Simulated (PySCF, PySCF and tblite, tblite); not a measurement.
# C₅H₈: conformers and averaged spectra, part 2 of 2

PySCF and tblite. Atoms count from 0. Earlier steps stand in the parts before.

### Step 7. Couplings, conformer 1: B3LYP/6-31G*+pcJ-1

Job settings and geometry (Å):

```
{"job": {"xc": "B3LYP", "basis": {"default": "6-31G*", "H": "pcJ-1"}, "nuclei": ["H", "F", "P", "Si", "B"], "kind": "j"}, "charge": 0, "multiplicity": 1}
C     -2.282131    -0.099367    -0.149842
C     -1.038984    -0.320573     0.284319
C      0.180298     0.286158    -0.277513
C      1.462161    -0.509313    -0.325196
C      1.336463     0.629334     0.630065
H     -3.140405    -0.587253     0.317765
H     -2.483961     0.576442    -0.987038
H     -0.882013    -1.006670     1.127712
H      0.005601     0.969118    -1.115327
H      1.438586    -1.527120     0.074732
H      2.100612    -0.390482    -1.204406
H      1.225048     0.403672     1.694534
H      1.886520     1.551445     0.425271
```

Log:

```text
coarse grid: 10392 points
cycle   1  E = -195.2937224665  dE =  5.267e-01  |g| = 4.007e-01  |ddm| = 2.975e+00
cycle   2  E = -195.2886696331  dE =  5.053e-03  |g| = 4.317e-01  |ddm| = 8.146e-01
cycle   3  E = -195.3406068536  dE = -5.194e-02  |g| = 2.962e-02  |ddm| = 4.405e-01
cycle   4  E = -195.3406825581  dE = -7.570e-05  |g| = 2.248e-02  |ddm| = 5.002e-02
cycle   5  E = -195.3408030854  dE = -1.205e-04  |g| = 7.138e-03  |ddm| = 2.480e-02
cycle   6  E = -195.3408156427  dE = -1.256e-05  |g| = 2.138e-03  |ddm| = 6.864e-03
cycle   7  E = -195.3408167951  dE = -1.152e-06  |g| = 1.265e-04  |ddm| = 1.806e-03
final grid: 99016 points
cycle   8  E = -195.3015361180  dE = -2.856e-05  |g| = 5.904e-03  |ddm| = 1.956e-02
cycle   9  E = -195.3015328517  dE =  3.266e-06  |g| = 6.880e-03  |ddm| = 1.202e-02
cycle  10  E = -195.3015455721  dE = -1.272e-05  |g| = 9.593e-04  |ddm| = 7.056e-03
cycle  11  E = -195.3015458072  dE = -2.351e-07  |g| = 2.333e-04  |ddm| = 1.016e-03
cycle  12  E = -195.3015458201  dE = -1.287e-08  |g| = 7.712e-05  |ddm| = 2.149e-04
cycle  13  E = -195.3015458215  dE = -1.437e-09  |g| = 1.148e-05  |ddm| = 7.064e-05
cycle  14  E = -195.3015458216  dE = -3.456e-11  |g| = 1.849e-06  |ddm| = 1.267e-05
converged SCF energy = -195.3015458216

Indirect spin-spin couplings (Hz)
  i      j    bonds     total        FC       PSO       DSO        SD
  5 H    6 H    2      1.570     2.265     2.800    -3.496         -
  5 H    7 H    3     11.252    11.734     0.077    -0.559         -
  5 H    8 H    4     -0.952    -0.284     0.986    -1.654         -
  5 H   10 H    5     -0.635    -0.235     0.797    -1.197         -
  5 H   12 H    5     -0.636    -0.235     0.797    -1.197         -
  6 H    7 H    3     16.533    18.092     1.640    -3.199         -
  6 H    9 H    5     -0.239     0.128     0.674    -1.041         -
  6 H   10 H    5     -0.531    -0.289     0.472    -0.715         -
  6 H   11 H    5     -0.242     0.126     0.676    -1.044         -
  6 H   12 H    5     -0.532    -0.288     0.475    -0.718         -
  7 H    8 H    3      9.796    10.807     1.865    -2.876         -
  7 H   10 H    4     -0.648    -0.169     1.167    -1.646         -
  7 H   12 H    4     -0.645    -0.167     1.165    -1.643         -
  8 H    9 H    3      4.517     5.348     1.884    -2.714         -
  8 H   10 H    3      9.423     9.381     0.236    -0.193         -
  8 H   11 H    3      4.523     5.353     1.884    -2.715         -
  8 H   12 H    3      9.403     9.362     0.237    -0.196         -
  9 H   10 H    2     -5.974    -5.357     2.322    -2.939         -
  9 H   11 H    3     10.501    10.532     0.353    -0.384         -
  9 H   12 H    3      6.082     6.955     1.937    -2.809         -
 10 H   11 H    3      6.094     6.967     1.937    -2.810         -
 10 H   12 H    3      9.820     9.891     0.440    -0.511         -
 11 H   12 H    2     -5.990    -5.374     2.321    -2.938         -
```

Wall time 12 s (1 thread of Intel Xeon Platinum 8259CL at 2.50GHz, shared host); peak memory 0.74 GiB.

Key values: HOMO -6.37 eV, LUMO 0.59 eV; dipole 0.53 D.

### Step 8. Couplings, conformer 2: B3LYP/6-31G*+pcJ-1

Job settings and geometry (Å):

```
{"job": {"xc": "B3LYP", "basis": {"default": "6-31G*", "H": "pcJ-1"}, "nuclei": ["H", "F", "P", "Si", "B"], "kind": "j"}, "charge": 0, "multiplicity": 1}
C      1.564971     0.339696     1.109636
C      1.190910    -0.345263     0.025158
C     -0.179299    -0.430180    -0.537132
C     -1.118614     0.750633    -0.478068
C     -1.389885    -0.446208     0.365473
H      2.604953     0.337849     1.443409
H      0.858622     0.926803     1.706506
H      1.955475    -0.909270    -0.520966
H     -0.255148    -1.047381    -1.436597
H     -0.735669     1.653211     0.006956
H     -1.759373     0.940341    -1.343443
H     -1.196370    -0.379432     1.440023
H     -2.222560    -1.101699     0.096378
```

Log:

```text
coarse grid: 10392 points
cycle   1  E = -195.2896992682  dE =  5.248e-01  |g| = 4.035e-01  |ddm| = 2.976e+00
cycle   2  E = -195.2806839609  dE =  9.015e-03  |g| = 4.523e-01  |ddm| = 8.325e-01
cycle   3  E = -195.3367582995  dE = -5.607e-02  |g| = 3.053e-02  |ddm| = 4.597e-01
cycle   4  E = -195.3369108572  dE = -1.526e-04  |g| = 1.600e-02  |ddm| = 4.630e-02
cycle   5  E = -195.3369738339  dE = -6.298e-05  |g| = 4.192e-03  |ddm| = 1.809e-02
cycle   6  E = -195.3369782893  dE = -4.455e-06  |g| = 1.216e-03  |ddm| = 4.948e-03
final grid: 99016 points
cycle   7  E = -195.2979317268  dE = -3.322e-05  |g| = 6.246e-03  |ddm| = 2.051e-02
cycle   8  E = -195.2979267023  dE =  5.024e-06  |g| = 7.692e-03  |ddm| = 1.208e-02
cycle   9  E = -195.2979420543  dE = -1.535e-05  |g| = 1.121e-03  |ddm| = 6.954e-03
cycle  10  E = -195.2979423709  dE = -3.167e-07  |g| = 2.931e-04  |ddm| = 1.185e-03
cycle  11  E = -195.2979423927  dE = -2.172e-08  |g| = 7.315e-05  |ddm| = 3.225e-04
cycle  12  E = -195.2979423939  dE = -1.270e-09  |g| = 2.010e-05  |ddm| = 8.167e-05
cycle  13  E = -195.2979423940  dE = -1.034e-10  |g| = 2.634e-06  |ddm| = 2.068e-05
converged SCF energy = -195.2979423940

Indirect spin-spin couplings (Hz)
  i      j    bonds     total        FC       PSO       DSO        SD
  5 H    6 H    2      0.499     1.117     2.702    -3.320         -
  5 H    7 H    3     12.175    12.661     0.083    -0.568         -
  5 H    9 H    5     -0.189     0.117     0.531    -0.837         -
  5 H   10 H    5     -0.736    -0.271     0.966    -1.431         -
  5 H   11 H    5     -0.185     0.121     0.529    -0.834         -
  5 H   12 H    5     -0.736    -0.272     0.966    -1.430         -
  6 H    7 H    3     17.544    19.105     1.631    -3.192         -
  6 H    8 H    4     -1.168    -0.513     1.227    -1.882         -
  6 H    9 H    5      0.568    -0.089    -1.457     2.114         -
  6 H   10 H    5     -0.584    -0.214     0.763    -1.133         -
  6 H   11 H    5      0.569    -0.082    -1.440     2.090         -
  6 H   12 H    5     -0.587    -0.215     0.765    -1.136         -
  7 H    8 H    3      8.233     8.098     0.012     0.123         -
  7 H    9 H    4     -0.629    -0.096     0.949    -1.482         -
  7 H   10 H    4     -0.344     0.100     1.020    -1.464         -
  7 H   11 H    4     -0.618    -0.088     0.944    -1.475         -
  7 H   12 H    4     -0.345     0.099     1.017    -1.460         -
  8 H    9 H    3      4.668     5.500     1.880    -2.712         -
  8 H   10 H    3      9.597     9.564     0.248    -0.215         -
  8 H   11 H    3      4.658     5.490     1.880    -2.712         -
  8 H   12 H    3      9.597     9.564     0.248    -0.215         -
  9 H   10 H    2     -5.381    -4.766     2.283    -2.899         -
  9 H   11 H    3     10.474    10.479     0.300    -0.304         -
  9 H   12 H    3      6.619     7.500     1.905    -2.786         -
 10 H   11 H    3      6.627     7.508     1.906    -2.786         -
 10 H   12 H    3     10.572    10.650     0.420    -0.498         -
 11 H   12 H    2     -5.364    -4.748     2.284    -2.900         -
```

Run time: 12 s. Hardware: 1 thread of Intel Xeon Platinum 8259CL at 2.50GHz, shared host; peak memory 0.74 GiB.

This run: HOMO -6.37 eV, LUMO 0.44 eV; dipole 0.49 D.

### Step 9. Boltzmann average: properties at PBE0/pcSseg-1 in chloroform

Job settings and geometry (Å):

```
{"job": {"study": "conf", "smiles": "C=CC1CC1", "search": {"seed": 3142, "n_embed": 60, "ff_keep": 14, "window": 3.0, "nmax": 4, "temps": [200, 250, 298.15, 350, 400], "t_ref": 298.15, "order": 0.002, "geom": true}, "level": {"nmr": {"xc": "PBE0", "basis": "pcSseg-1", "solvent": "chloroform"}, "j": {"xc": "B3LYP", "basis": {"default": "6-31G*", "H": "pcJ-1"}, "nuclei": ["H", "F", "P", "Si", "B"]}}, "kind": "conf"}, "charge": 0, "multiplicity": 1}
C     -2.282131    -0.099367    -0.149842
C     -1.038984    -0.320573     0.284319
C      0.180298     0.286158    -0.277513
C      1.462161    -0.509313    -0.325196
C      1.336463     0.629334     0.630065
H     -3.140405    -0.587253     0.317765
H     -2.483961     0.576442    -0.987038
H     -0.882013    -1.006670     1.127712
H      0.005601     0.969118    -1.115327
H      1.438586    -1.527120     0.074732
H      2.100612    -0.390482    -1.204406
H      1.225048     0.403672     1.694534
H      1.886520     1.551445     0.425271
```

Log:

```text
conformer  sym    E(xTB)   E(DFT)   G(298.15 K)  weight  dipole/D
    1     Cs      0.000    0.000    0.000   0.9733    0.695
    2     Cs      1.303    2.024    2.130   0.0267    0.647

mean shielding (ppm) by class
class atoms           200 K      250 K   298.15 K      350 K      400 K
  0 C  0              66.18     66.222     66.285     66.371     66.464
  1 C  1             30.711     30.719     30.731     30.747     30.765
  2 C  2            166.501    166.558    166.643    166.758    166.882
  3 C  3,4          175.988    175.923    175.827    175.697    175.555
  4 H  5             26.001     26.002     26.004     26.006     26.008
  5 H  6             25.746     25.752      25.76     25.772     25.784
  6 H  7             25.899     25.886     25.867     25.841     25.812
  7 H  8             29.959     29.961     29.964     29.967     29.971
  8 H  9,11          30.861     30.859     30.858     30.855     30.852
  9 H  10,12         30.431     30.429     30.427     30.423      30.42
```

It took 50 s on 1 thread of Intel Xeon Platinum 8259CL at 2.50GHz, shared host. This counts the runs that the step sums up.

The search (ETKDG and KDG, MMFF94s, GFN2-xTB) embedded 60 structures, kept 2 distinct ones after the force field and 2 after xTB; 2 were carried on (window 3.0 kcal/mol at the search's own energies). Energies: PBE0/pcSseg-1 in chloroform with D3(BJ).

Conformer by conformer (298 K):

```csv
no.,group,mirror pair,ΔE xTB,ΔE DFT,ΔG,weight (%),μ (D),C0–C1–C2–C3 (°),"A, B, C (GHz)"
1,Cs,no,0.00,0.00,0.00,97.3,0.69,-145,"15.22, 3.05, 2.94"
2,Cs,no,1.30,2.02,2.13,2.7,0.65,35,"11.00, 3.73, 3.56"
```

Energies in kcal/mol. ΔG holds xTB vibrations and rotation, symmetry numbers and mirror pairs.

Weights (%) by temperature:

```csv
no.,200 K,250 K,298 K,350 K,400 K
1,99.5,98.6,97.3,95.5,93.6
2,0.5,1.4,2.7,4.5,6.4
```

How the weights hang on the way they are made:

```csv
scheme,1,2,mean μ (D)
DFT free energy,97,3,0.69
"DFT energy, symmetry counted",97,3,0.69
DFT energy alone,97,3,0.69
"xTB energy, symmetry counted",90,10,0.69
xTB free energy,92,8,0.69
lowest conformer only,100,0,0.69
equal weights,50,50,0.67
conformers found from three starts alone,100,0,0.69
```

Shifts against references run at the same level (13C TMS 185.2, 1H TMS 31.25 ppm of shielding), by class of atoms, at 298 K:

```csv
atoms,environment,no. 1,no. 2,average,measured
C1,alkene CH,154.5,153.5,154.4,–
C0,terminal =CH2 carbon,119.0,114.2,118.9,–
C2,three-membered-ring carbon,18.7,12.3,18.5,14.7
"C3, C4",three-membered-ring carbon,9.1,16.5,9.3,6.6
H6,hydrogen on a terminal =CH2 carbon,5.50,4.86,5.49,5.04
H7,hydrogen on an alkene CH,5.34,6.81,5.38,5.32
H5,hydrogen on a terminal =CH2 carbon,5.25,5.12,5.24,4.84
H8,hydrogen on a three-membered-ring carbon,1.29,1.09,1.28,1.35
"H10, H12",hydrogen on a three-membered-ring carbon,0.82,1.00,0.82,–
"H9, H11",hydrogen on a three-membered-ring carbon,0.39,0.53,0.39,–
```

Measured: solution, not stated per compound (mostly CDCl3 or CCl4); Pretsch, Buehlmann, Badertscher, Structure Determination of Organic Compounds, 4th ed. (2009).

Couplings (Hz, B3LYP/6-31G*+pcJ-1; one pair named for each class), from conformers that hold 100 % of the weight:

```csv
pair,bonds,no. 1,no. 2,average
H9–H10,2,-6.0,-5.4,-6.0
H5–H6,2,1.6,0.5,1.5
H6–H7,3,16.5,17.5,16.6
H5–H7,3,11.2,12.2,11.3
H9–H11,3,10.5,10.5,10.5
H10–H12,3,9.8,10.6,9.8
H7–H8,3,9.8,8.2,9.8
H8–H10,3,9.4,9.6,9.4
H9–H12,3,6.1,6.6,6.1
H8–H9,3,4.5,4.7,4.5
H5–H8,4,-0.9,0.0,-0.9
H7–H10,4,-0.7,-0.3,-0.6
```

Effective distances for nuclear Overhauser effects, ⟨r⁻⁶⟩^(−1/6) over all pairs of two classes (Å): H5···H6 1.87; H9···H10 2.05; H5···H7 2.44; H8···H10 2.50; H6···H8 2.53; H7···H9 2.61; H7···H8 3.07; H6···H7 3.09.

### Step 10. What came out

What follows sums up all 2 parts.

| quantity | value |
| --- | --- |
| conformers | 2; the first in weight is no. 1 (Cs), 97 % at 298 K |
| root-mean-square dipole | 0.69 D |
| averaged 13C shifts (PBE0/pcSseg-1 in chloroform) | 154.4, 118.9, 18.5, 9.3 ppm |
| averaged 1H shifts (PBE0/pcSseg-1 in chloroform) | 5.49, 5.38, 5.24, 1.28, 0.82, 0.39 ppm |

Conformer 1 leads with 97 % at 298 K, and its share goes from 100 % at 200 K to 94 % at 400 K. Against 2 measured 13C shifts the average misses by 3.3 ppm, the leading conformer alone by 3.3 ppm. Against 4 measured 1H shifts the average misses by 0.24 ppm, the leading conformer alone by 0.24 ppm. Vibration is missing from the shifts, so part of that gap is not the functional's.
